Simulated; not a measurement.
System: fcc Pd. Method: PBE (PAW).

Run with plane-wave cutoff 520 eV, 28×28×28 k mesh, Fermi–Dirac smearing of width 0.0375 eV, scalar-relativistic PAW data made under PBE.

Computed at the level's own relaxed cell.

Elastic tensor (GPa, Voigt notation, ions relaxed):

```
  199.1   151.9   151.9     0.0     0.0     0.0
  151.9   199.1   151.9     0.0     0.0     0.0
  151.9   151.9   199.1     0.0     0.0     0.0
    0.0     0.0     0.0    60.7     0.0     0.0
    0.0     0.0     0.0     0.0    60.7     0.0
    0.0     0.0     0.0     0.0     0.0    60.7
```

Task: Work out the Voigt, Reuss and Hill averages of the bulk and shear moduli, Young's modulus and Poisson's ratio from the printed constants.

Result: K_V = [C11 + C22 + C33 + 2(C12 + C13 + C23)]/9 = [597.3 + 2 × 455.7]/9 = 167.6 GPa. G_V = [597.3 − 455.7 + 3 × 182.1]/15 = 45.9 GPa. From the compliances S = C⁻¹, K_R = 167.6 and G_R = 37.3 GPa. Hill means: K = 167.6, G = 41.6 GPa. E = 9KG/(3K + G) = 115 GPa, ν = (3K − 2G)/(6K + 2G) = 0.39, K/G = 4.03.

Measured, for comparison: elastic constant C11 234 GPa, elastic constant C12 176 GPa, elastic constant C44 71.2 GPa (0 K, extrapolated to 0 K; zero-point effects included; as tabulated in Malica and Corso (2021), arXiv:2109.00459). Computed less measured: elastic constant C11 -15 %, elastic constant C12 -14 %, elastic constant C44 -15 %.

Static lattice: no zero-point or thermal effects.

The program is a code for electronic structure.
